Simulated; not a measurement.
TiSi₂, first-principles data

TiSi₂:
```
TiSi2
1.0
    0.00000     4.08841     4.25386
    2.37805     0.00000     4.25386
    2.37805     4.08841     0.00000
Ti Si
2 4
Cartesian
  2.37805   4.08841   4.25386
  3.56708   6.13262   6.38079
  2.37805   6.84125   4.25386
  2.37805   1.33558   4.25386
  1.18903   3.37978   2.12693
  1.18903   0.70863   2.12693
```

Space group Fddd (No. 70); conventional cell a = 4.756 Å, b = 8.177 Å, c = 8.508 Å, α = 90.00°, β = 90.00°, γ = 90.00°.

Method: plane-wave PAW PBEsol. Geometry: relaxed at this level of theory. Other levels are named where they apply.

### Cell and energy

```yaml
volume_per_atom: 13.79 Å³
density: 4.18 g/cm³
Formation energy from the elements (no fitted shifts): -0.67 eV/atom
```

### Electronic structure

```yaml
electronic_character: metallic (no gap)
Density of states at the Fermi level: 0.38 states/eV per atom (mean over ±0.08 eV)
```

### Mechanics

```yaml
Bulk modulus (Birch–Murnaghan fit): 151 GPa
Pressure derivative B′: 4.3
Elastic constants (relaxed ions, GPa): C11 = 339, C22 = 339, C33 = 427, C12 = 31.6, C13 = 86.1, C23 = 26.4, C44 = 76.6, C55 = 112, C66 = 124
mechanical_stability: stable (all eigenvalues of C positive)
hill_bulk_and_shear_moduli: 153 and 122 GPa
Young's modulus: 289 GPa
Poisson's ratio: 0.19
debye_temperature_from_the_elastic_constants: 739 K
```

### Phonons

```yaml
highest_zone_centre_frequency: 440 cm^-1
zone_centre_stability: no imaginary mode at Γ
```

Measured values beside these (the calculation is for a static lattice, so differences also hold thermal and zero-point effects unless the basis says static lattice):

| quantity | measured | PBEsol | basis and source |
|---|---|---|---|
| ΔH_f (eV/atom) | -0.59 | -0.67 | room temperature; 298 K; as given in Amanda Wang, Ryan Kingsbury, Matthew McDermott et al., Scientific Reports (2021), doi:10.1038/s41598-021-94550-5 |

The cell was relaxed with PBEsol under the symmetry of its start. No spin polarisation was allowed. As this level gives no gap, shear constants depend on the k-mesh and smearing (Fermi–Dirac, 0.1 eV here). As this level gives no gap, phonon frequencies hold no LO–TO term and depend on the k-mesh and smearing (Fermi–Dirac, 0.1 eV here). The references are the lowest solids computed at this level, not always the standard phases.

Potentials: the earlier of the program's two PAW sets. The files were generated under PBE; for other functionals the program regenerates the frozen cores, and for LDA and PBEsol the local potential too.
